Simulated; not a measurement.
According to r²SCAN in a plane-wave PAW code, YN in the rock salt structure (Fm-3m) relaxes to a = 4.896 Å. N has 6 nearest neighbours from 2.45 Å (octahedral); Y has 6 nearest neighbours from 2.45 Å (octahedral). Against the elements it lies at -1.97 eV/atom, with no fitted shifts.

The Kohn–Sham gap is 0.58 eV (indirect). The valence maximum lies at Γ and the conduction minimum at X (3 equivalent valleys). The screened hybrid HSE06 puts the gap at 1.10 eV. Gap from r²SCAN with spin–orbit coupling: 0.56 eV. The electron mass is 0.15, 0.15, 1.3 mₑ (principal values).

The bulk modulus is 169 GPa. Bader charges are N -1.97, Y +1.97 e.

Measured, for comparison: a (Å) 4.877 [temperature not stated; as given in G. Soto, M.G. Moreno-Armenta, A. Reyes-Serrato, Computational Materials Science (2007), arXiv:cond-mat/0703568] against 4.896; ΔH_f (eV/atom) -1.55 [room temperature; 298 K; as given in Rico Friedrich, Stefano Curtarolo, The Journal of Chemical Physics (2024), arXiv:2310.18187] against -1.97. The calculation is for a static lattice.

The r²SCAN relaxation kept the symmetry of its start. The run is not spin-polarised. The references are the lowest solids computed at this level, not always the standard phases (solids in place of the gases). Scalar-relativistic: spin–orbit coupling is off unless named, which matters more the heavier the elements.

Potentials: the later of the program's two PAW sets.
